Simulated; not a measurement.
### Question
Ir (fcc (Cu type), space group No. 225) is relaxed with PBE+D3(BJ) (plane waves, PAW). What lattice parameters of the conventional cell result?

### Answer
a = 3.840 Å.

Measured, for comparison: a (Å) 3.831 [static lattice; 0 K; as given in Daniel Mejia-Rodriguez, S. B. Trickey, Physical review. B. (2018), arXiv:1807.09216] against 3.840. The calculation is for a static lattice.

Space group Fm-3m (fcc (Cu type)). Symmetry was held in the PBE+D3(BJ) relaxation. No spin polarisation was allowed. The pairwise dispersion correction was not fitted to metals. Scalar-relativistic: spin–orbit coupling is off unless named, which matters more the heavier the elements.

Potentials: the earlier of the program's two PAW sets.
